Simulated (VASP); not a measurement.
**Lattice constant a of rock-salt oxides and chalcogenides of divalent metals: measurement against r2SCAN**

Computed values from VASP (plane waves, PAW); cells keep the symmetry of their structure type. Static lattice, each level at its own minimum.

Here x stands for r2SCAN a and y for measured a.

| solid | r2SCAN a (Å) | measured a (Å) | cut-off (eV) | basis of the measured value |
|---|---|---|---|---|
| MgSe | 5.464 | 5.460 | 520 | room temperature, as measured |
| CaSe | 5.945 | 5.916 | 520 | room temperature, as measured |
| SnTe | 6.371 | 6.316 | 520 | room temperature, as measured |
| BaS | 6.452 | 6.389 | 520 | room temperature, as measured |
| SrTe | 6.713 | ? | 520 | room temperature presumed (not given), as measured |
| BaTe | 7.087 | 7.007 | 520 | room temperature, as measured |

Fit y of the 5 rows that show it with a straight line. With u = x - 6.3, the rows have u = -0.8360, -0.3550, 0.0710, 0.1520, 0.7870. Means: u -0.036200, y 6.2176. About the means, the sum of products is 1.3947 and the sum of squares of u is 1.4659; the slope is their ratio. Least squares gives y = 6.2520 + 0.95145·u. Residuals (row less fit): 0.0034, 0.0018, -0.0036, -0.0076, 0.0062; standard error 0.0064 (degrees of freedom: 3). The slope is 0.951 with a standard error of 0.0053. Before the fit, r2SCAN less measured has mean 0.0462, mean absolute 0.0462 and median absolute 0.0550 Å over these 5 rows.

Question: Estimate the missing y (x = 6.713); what was measured?

Answer: u = 0.4130, so y = 6.2520 + 0.95145 × 0.4130 = 6.6449 Å. The measured value is 6.659 Å, 0.0141 Å above the prediction (0.9 % of the range of y in the table). The row lies between fitted rows. From the scatter of the fitted rows alone, a prediction at this place has a standard error of 0.0074 Å, so the miss is 1.9 times that.

Plain r2SCAN misses this row by 0.054 Å. These measured values aren't marked as zero-point corrected, so thermal and zero-point effects can be part of a miss beside the level's own error; see the basis column. SnTe stands in this structure, which distorts at low temperature. The rows are a random draw of 6 from the 6 solids that have both values on this basis (room or unstated temperature), of 11 computed in this series. Not drawn: V to Ni and open 4f shells, rows kept for tests, unfit runs, cells that left their space group, values derived or compiled from fits, values whose temperature is given only as extrapolated, encyclopaedia, home-page and unnamed sources, sources from 2025 on, soft halide and hydride lattices. Measured values as quoted by these papers, many of them computational: MgSe M J Lucero et al., Journal of Physics Condensed Matter (2012), arXiv:1111.4515; CaSe M J Lucero et al., Journal of Physics Condensed Matter (2012), arXiv:1111.4515; SnTe Ayanesh Maiti et al., Applied Physics Letters (2022), arXiv:2109.01420; BaS M J Lucero et al., Journal of Physics Condensed Matter (2012), arXiv:1111.4515; SrTe S. C. Rakesh Roshan et al., ACS Applied Energy Materials (2021), arXiv:2110.13857; BaTe M J Lucero et al., Journal of Physics Condensed Matter (2012), arXiv:1111.4515.
